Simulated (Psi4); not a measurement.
# C5H6 (cyclopentadiene): PBE/6-31G(d) (spherical functions)

What is the energy change on altering one bond length of C5H6 (cyclopentadiene) at PBE/6-31G* (spherical functions)? 

The results are computed with Psi4 1.11.

**Measured values to compare with.**

NIST CCCBDB quotes, for the gas: dipole moment 0.42 D.

The results are compared with them further down.

## Step 1: Starting point

The species is C5H6 (11 atoms), meant as a singlet with charge 0. SMILES: `C1=CCC=C1`. The shape is that of a PBE0-D4/def2-TZVP optimisation.

Bond lengths: C1–C2 1.342 Å, C2–C3 1.493 Å, C3–C4 1.493 Å, C1–C5 1.460 Å, C4–C5 1.342 Å, C1–H6 1.082 Å, C2–H7 1.081 Å, C3–H8 1.098 Å, C3–H9 1.098 Å, C4–H10 1.081 Å, C5–H11 1.082 Å. Some angles: C1–C2–C3 109.1°, C2–C1–C5 109.2°, C2–C3–C4 103.4°, C3–C4–C5 109.1°, C1–C5–C4 109.2°, C1–C2–H7 126.8°, C3–C2–H7 124.1°, C2–C1–H6 126.1°, C5–C1–H6 124.7°, C2–C3–H8 112.0°.

## Step 2: The energy at PBE/6-31G(d) (spherical functions)

The input, c5h6.py:

```python
import psi4

psi4.set_memory('1600 MB')
psi4.set_num_threads(1)
psi4.set_output_file('output.dat', False)

geom = psi4.geometry("""
0 1
C     -1.190900     0.435600    -0.253200
C     -0.728000     0.015400     0.934400
C      0.696000    -0.404800     0.781800
C      0.975900    -0.162000    -0.664000
C     -0.129400     0.325400    -1.248800
H     -2.189500     0.800700    -0.455900
H     -1.275300    -0.023600     1.866100
H      0.845500    -1.456900     1.058000
H      1.366100     0.173100     1.432000
H      1.927600    -0.357200    -1.138600
H     -0.232600     0.597500    -2.291400
symmetry c1
""")

options = {'basis': '6-31G*', 'puream': True, 'e_convergence': 1e-09, 'd_convergence': 1e-08, 'scf_type': 'pk', 'dft_radial_points': 99, 'dft_spherical_points': 590}
psi4.set_options(options)

E, wfn = psi4.energy("pbe", return_wfn=True)
psi4.oeprop(wfn, "LOWDIN_CHARGES", "WIBERG_LOWDIN_INDICES", "MAYER_INDICES")
print(f'total energy {E:.8f} hartree = {E * 27.211386:.5f} eV')
```

The run is started by

```
$ python c5h6.py
```

output.dat:

```text
Psi4 1.11 release

   => Loading Basis Set <=

    Name: 6-31G*
    Role: ORBITAL
    Keyword: BASIS

         ---------------------------------------------------------
                                   SCF
                              RKS Reference
                        1 Threads,   1525 MiB Core
         ---------------------------------------------------------

  ==> Geometry <==

    Molecular point group: c1
    Full point group: C1

    Geometry (in Angstrom), charge = 0, multiplicity = 1:

       Center              X                  Y                   Z               Mass
    ------------   -----------------  -----------------  -----------------  -----------------
         C           -1.129253809088     0.401583055920    -0.178651203191    12.000000000000
         C           -0.666353809088    -0.018616944080     1.008948796809    12.000000000000
         C            0.757646190912    -0.438816944080     0.856348796809    12.000000000000
         C            1.037546190912    -0.196016944080    -0.589451203191    12.000000000000
         C           -0.067753809088     0.291383055920    -1.174251203191    12.000000000000
         H           -2.127853809088     0.766683055920    -0.381351203191     1.007825032230
         H           -1.213653809088    -0.057616944080     1.940648796809     1.007825032230
         H            0.907146190912    -1.490916944080     1.132548796809     1.007825032230
         H            1.427746190912     0.139083055920     1.506548796809     1.007825032230
         H            1.989246190912    -0.391216944080    -1.064051203191     1.007825032230
         H           -0.170953809088     0.563483055920    -2.216851203191     1.007825032230

  Running in c1 symmetry.

  Rotational constants: A =      0.28529  B =      0.27778  C =      0.14447 [cm^-1]
  Rotational constants: A =   8552.69297  B =   8327.53413  C =   4331.10422 [MHz]
  Nuclear repulsion =  157.413912324004343

  Charge       = 0
  Multiplicity = 1
  Electrons    = 36
  Nalpha       = 18
  Nbeta        = 18

  ==> Algorithm <==

  SCF Algorithm Type is PK.
  DIIS enabled.
  MOM disabled.
  Fractional occupation disabled.
  Guess Type is SAD.
  Energy threshold   = 1.00e-09
  Density threshold  = 1.00e-08
  Integral threshold = 1.00e-12

  ==> Primary Basis <==

  Basis Set: 6-31G*
    Blend: 6-31G*
    Number of shells: 42
    Number of basis functions: 82
    Number of Cartesian functions: 87
    Spherical Harmonics?: true
    Max angular momentum: 2

  ==> DFT Potential <==

   => LibXC <=

    Version 7.1.2

   => Composite Functional: PBE <=

    PBE GGA Exchange-Correlation Functional

    Deriv               =              1
    GGA                 =           TRUE
    Meta                =          FALSE

    Exchange Hybrid     =          FALSE
    MP2 Hybrid          =          FALSE

   => Exchange Functionals <=

    1.0000     XC_GGA_X_PBE

   => Correlation Functionals <=

    1.0000     XC_GGA_C_PBE

   => LibXC Density Thresholds  <==

    XC_GGA_C_PBE:  1.00E-12
    XC_GGA_X_PBE:  1.00E-15

   => Molecular Quadrature <=

    Radial Scheme          =       TREUTLER
    Pruning Scheme         =           NONE
    Nuclear Scheme         =       TREUTLER

    Blocking Scheme        =         OCTREE
    BS radius alpha        =              1
    Pruning alpha          =              1
    Radial Points          =             99
    Spherical Points       =            590
    Total Points           =         597326
    Total Blocks           =           4242
    Max Points             =            256
    Max Functions          =             82
    Weights Tolerance      =       1.00E-15

  ==> Integral Setup <==

  Using in-core PK algorithm.
   Calculation information:
      Number of atoms:                  11
      Number of AO shells:              42
      Number of primitives:             99
      Number of atomic orbitals:        87
      Number of basis functions:        82

      Integral cutoff                 1.00e-12
      Number of threads:                 1

  Performing in-core PK
  Using 11583812 doubles for integral storage.
  We computed 399230 shell quartets total.
  Whereas there are 408156 unique shell quartets.

  ==> DiskJK: Disk-Based J/K Matrices <==

    J tasked:                  Yes
    K tasked:                   No
    wK tasked:                  No
    Memory [MiB]:              344
    Schwarz Cutoff:          1E-12

  Cached 50.0% of DFT collocation blocks in 0.627 [GiB].

  Minimum eigenvalue in the overlap matrix is 1.6397721172E-03.
  Reciprocal condition number of the overlap matrix is 2.8547680590E-04.
    Using symmetric orthogonalization.

  ==> Pre-Iterations <==

  SCF Guess: Superposition of Atomic Densities via on-the-fly atomic UHF (no occupation information).

   -------------------------
    Irrep   Nso     Nmo
   -------------------------
     A         82      82
   -------------------------
    Total      82      82
   -------------------------

  ==> Iterations <==

                        Total Energy        Delta E     RMS |[F,P]|

   @RKS iter SAD:  -193.51001060549464   -1.93510e+02   0.00000e+00
   @RKS iter   1:  -193.38464772990264    1.25363e-01   1.06111e-02 ADIIS/DIIS
   @RKS iter   2:  -192.86972873556041    5.14919e-01   1.59540e-02 ADIIS/DIIS
   @RKS iter   3:  -193.82700358630109   -9.57275e-01   9.87711e-04 ADIIS/DIIS
   @RKS iter   4:  -193.82566776309454    1.33582e-03   1.12399e-03 ADIIS/DIIS
   @RKS iter   5:  -193.82994010201162   -4.27234e-03   3.71068e-04 ADIIS/DIIS
   @RKS iter   6:  -193.83044384805356   -5.03746e-04   3.80527e-05 DIIS
   @RKS iter   7:  -193.83044837913880   -4.53109e-06   1.12376e-05 DIIS
   @RKS iter   8:  -193.83044881345148   -4.34313e-07   5.63670e-07 DIIS
   @RKS iter   9:  -193.83044881480780   -1.35631e-09   1.65781e-07 DIIS
   @RKS iter  10:  -193.83044881494510   -1.37305e-10   3.56462e-08 DIIS
   @RKS iter  11:  -193.83044881494519   -8.52651e-14   3.62943e-08 DIIS
   @RKS iter  12:  -193.83044881495010   -4.91696e-12   2.48081e-09 DIIS
  Energy and wave function converged.

  ==> Post-Iterations <==

   Electrons on quadrature grid:
      Ntotal   =   35.9999998947 ; deviation = -1.053e-07

    Orbital Energies [Eh]
    ---------------------

    Doubly Occupied:

       1A     -9.889152     2A     -9.879045     3A     -9.878959
       4A     -9.878196     5A     -9.878181     6A     -0.774520
       7A     -0.630073     8A     -0.627323     9A     -0.487036
      10A     -0.467424    11A     -0.456387    12A     -0.385448
      13A     -0.340992    14A     -0.320871    15A     -0.309044
      16A     -0.307741    17A     -0.258896    18A     -0.181933

    Virtual:

      19A     -0.036878    20A      0.057107    21A      0.089127
      22A      0.121663    23A      0.145180    24A      0.150826
      25A      0.151652    26A      0.152929    27A      0.176690
      28A      0.211011    29A      0.310849    30A      0.325234
      31A      0.409654    32A      0.511727    33A      0.517550
      34A      0.549065    35A      0.549481    36A      0.563486
      37A      0.573697    38A      0.583125    39A      0.612540
      40A      0.628929    41A      0.646414    42A      0.696754
      43A      0.702450    44A      0.767485    45A      0.808710
      46A      0.809252    47A      0.814703    48A      0.841155
      49A      0.875966    50A      0.889888    51A      0.894644
      52A      1.006918    53A      1.108283    54A      1.127117
      55A      1.231500    56A      1.318917    57A      1.334265
      58A      1.396107    59A      1.412863    60A      1.430837
      61A      1.474902    62A      1.621187    63A      1.778404
      64A      1.815386    65A      1.872972    66A      1.925025
      67A      1.967244    68A      1.980208    69A      2.031180
      70A      2.102256    71A      2.184487    72A      2.207062
      73A      2.228145    74A      2.315290    75A      2.422287
      76A      2.433446    77A      2.519998    78A      2.565218
      79A      2.634865    80A      2.740752    81A      2.876634
      82A      2.926073

    Final Occupation by Irrep:
              A
    DOCC [    18 ]
    NA   [    18 ]
    NB   [    18 ]

  @RKS Final Energy:  -193.83044881495010

   => Energetics <=

    Nuclear Repulsion Energy =            157.4139123240043432
    One-Electron Energy =                -571.7503373201715249
    Two-Electron Energy =                 249.6330432933548025
    DFT Exchange-Correlation Energy =     -29.1270671121377198
    Empirical Dispersion Energy =           0.0000000000000000
    VV10 Nonlocal Energy =                  0.0000000000000000
    Total Energy =                       -193.8304488149501026

Computation Completed

Properties will be evaluated at   0.000000,   0.000000,   0.000000 [a0]

Properties computed using the SCF density matrix

 Multipole Moments:

 ------------------------------------------------------------------------------------
     Multipole            Electronic (a.u.)      Nuclear  (a.u.)        Total (a.u.)
 ------------------------------------------------------------------------------------

 L = 1.  Multiply by 2.5417464519 to convert [e a0] to [Debye]
 Dipole X            :         -0.6342785            0.7609226            0.1266441
 Dipole Y            :          0.3674887           -0.4410810           -0.0735923
 Dipole Z            :         -0.7169247            0.8601215            0.1431968
 Magnitude           :                                                    0.2048411

 ------------------------------------------------------------------------------------

	total time  =         22 seconds =       0.37 minutes

Properties will be evaluated at   0.000000,   0.000000,   0.000000 [a0]
OEProp: No title given, name of density matrix used for the following properties is 'SCF density'
  Lowdin Charges: (a.u.)
   Center  Symbol    Alpha    Beta     Spin     Total
       1     C     3.07383  3.07383  0.00000 -0.14765
       2     C     3.07645  3.07645  0.00000 -0.15291
       3     C     3.12286  3.12286  0.00000 -0.24573
       4     C     3.07646  3.07646  0.00000 -0.15292
       5     C     3.07382  3.07382  0.00000 -0.14764
       6     H     0.43436  0.43436  0.00000  0.13128
       7     H     0.43381  0.43381  0.00000  0.13239
       8     H     0.42012  0.42012  0.00000  0.15976
       9     H     0.42013  0.42013  0.00000  0.15975
      10     H     0.43380  0.43380  0.00000  0.13239
      11     H     0.43436  0.43436  0.00000  0.13128

  Total alpha = 18.00000, Total beta = 18.00000, Total charge = -0.00000

  Mayer Bond Indices:

  Irrep: 1 Size: 11 x 11

                 1                   2                   3                   4                   5

    1     0.00000000000000     1.81782967679424     0.00489183455577     0.01557570750330     1.15022773729886
    2     1.81782967679424     0.00000000000000     1.03942211206088     0.11003266502456     0.01557889580721
    3     0.00489183455577     1.03942211206088     0.00000000000000     1.03942326295554     0.00489226749431
    4     0.01557570750330     0.11003266502456     1.03942326295554     0.00000000000000     1.81783123682318
    5     1.15022773729886     0.01557889580721     0.00489226749431     1.81783123682318     0.00000000000000
    6     0.92516000652012    -0.01208582252837     0.01408304612842     0.00800367610254    -0.00731338254463
    7    -0.00846571957167     0.92575649008795    -0.00677190358266     0.00874731884569     0.01241309790734
    8     0.02015443136833    -0.00252309580919     0.89278474864234    -0.00252525835461     0.02015408908087
    9     0.02016481373517    -0.00253343064685     0.89277313522075    -0.00253262588814     0.02016636916955
   10     0.01241272788175     0.00874679670561    -0.00677255138131     0.92575811404636    -0.00846640865882
   11    -0.00731042701440     0.00800418241767     0.01408445489684    -0.01208292911120     0.92515673676923

                 6                   7                   8                   9                  10

    1     0.92516000652012    -0.00846571957167     0.02015443136833     0.02016481373517     0.01241272788175
    2    -0.01208582252837     0.92575649008795    -0.00252309580919    -0.00253343064685     0.00874679670561
    3     0.01408304612842    -0.00677190358266     0.89278474864234     0.89277313522075    -0.00677255138131
    4     0.00800367610254     0.00874731884569    -0.00252525835461    -0.00253262588814     0.92575811404636
    5    -0.00731338254463     0.01241309790734     0.02015408908087     0.02016636916955    -0.00846640865882
    6     0.00000000000000     0.00140748495452     0.00102334158772     0.00102480935413     0.00248071870977
    7     0.00140748495452     0.00000000000000     0.00012258120266     0.00012283383060     0.00196511782244
    8     0.00102334158772     0.00012258120266     0.00000000000000    -0.01323302712450     0.00012255820077
    9     0.00102480935413     0.00012283383060    -0.01323302712450     0.00000000000000     0.00012281185439
   10     0.00248071870977     0.00196511782244     0.00012255820077     0.00012281185439     0.00000000000000
   11     0.00051939706181     0.00248135728996     0.00102534692951     0.00102315062987     0.00140750690729

                11

    1    -0.00731042701440
    2     0.00800418241767
    3     0.01408445489684
    4    -0.01208292911120
    5     0.92515673676923
    6     0.00051939706181
    7     0.00248135728996
    8     0.00102534692951
    9     0.00102315062987
   10     0.00140750690729
   11     0.00000000000000

  Atomic Valences:

 #  #
 Irrep: 1
      1:    3.950640789071475
      2:    3.908228469913725
      3:    3.888810406990884
      4:    3.908231167947227
      5:    3.950640639147090
      6:    0.934303275346026
      7:    0.937778658786839
      8:    0.917105715723894
      9:    0.917098840134975
     10:    0.937777392088239
     11:    0.934308776776575

  Wiberg Bond Indices using Orthogonal Lowdin Orbitals:

  Irrep: 1 Size: 11 x 11

                 1                   2                   3                   4                   5

    1     0.00000000000000     1.86317546004443     0.08686677519747     0.08721275781221     1.18700112446051
    2     1.86317546004443     0.00000000000000     1.09897043043526     0.18297358570544     0.08721517642235
    3     0.08686677519747     1.09897043043526     0.00000000000000     1.09896882382826     0.08686798792686
    4     0.08721275781221     0.18297358570544     1.09896882382826     0.00000000000000     1.86317774075998
    5     1.18700112446051     0.08721517642235     0.08686798792686     1.86317774075998     0.00000000000000
    6     0.90644409313131     0.03535220618145     0.01618364633093     0.00901222787378     0.02707044934091
    7     0.03557834832072     0.90858033225775     0.02392504997649     0.01056403412002     0.01429475052351
    8     0.02361485763896     0.02732870534729     0.87843704929168     0.02732512827730     0.02361303212365
    9     0.02362612054952     0.02733659931552     0.87839299835213     0.02733613336608     0.02362905994140
   10     0.01429391826258     0.01056364382989     0.02392499487787     0.90858186712121     0.03557886467080
   11     0.02706998337652     0.00901330614515     0.01618536867188     0.03535164208733     0.90644079109039

                 6                   7                   8                   9                  10

    1     0.90644409313131     0.03557834832072     0.02361485763896     0.02362612054952     0.01429391826258
    2     0.03535220618145     0.90858033225775     0.02732870534729     0.02733659931552     0.01056364382989
    3     0.01618364633093     0.02392504997649     0.87843704929168     0.87839299835213     0.02392499487787
    4     0.00901222787378     0.01056403412002     0.02732512827730     0.02733613336608     0.90858186712121
    5     0.02707044934091     0.01429475052351     0.02361303212365     0.02362905994140     0.03557886467080
    6     0.00000000000000     0.00165989689827     0.00019538985786     0.00019549318815     0.00062350487421
    7     0.00165989689827     0.00000000000000     0.00088477417215     0.00088556882537     0.00054911334248
    8     0.00019538985786     0.00088477417215     0.00000000000000     0.00766564781367     0.00088468874672
    9     0.00019549318815     0.00088556882537     0.00766564781367     0.00000000000000     0.00088530410720
   10     0.00062350487421     0.00054911334248     0.00088468874672     0.00088530410720     0.00000000000000
   11     0.00114123099313     0.00062375793177     0.00019607437281     0.00019494831971     0.00166005240503

                11

    1     0.02706998337652
    2     0.00901330614515
    3     0.01618536867188
    4     0.03535164208733
    5     0.90644079109039
    6     0.00114123099313
    7     0.00062375793177
    8     0.00019607437281
    9     0.00019494831971
   10     0.00166005240503
   11     0.00000000000000

  Atomic Valences:

 #  #
 Irrep: 1
      1:    4.254883438794234
      2:    4.250509445684532
      3:    4.208723124888825
      4:    4.250503940951610
      5:    4.254888977260358
      6:    0.997878138669999
      7:    0.997545626368527
      8:    0.990145347642092
      9:    0.990147873778769
     10:    0.997545952238012
     11:    0.997877155393717
```

The script printed:

```text
total energy -193.83044881 hartree = -5274.39516 eV
```

Wall time 22 s (1 thread of Intel Xeon Platinum 8488C (Sapphire Rapids), shared host); peak memory 0.98 GiB.

[end of part 1 of 2]
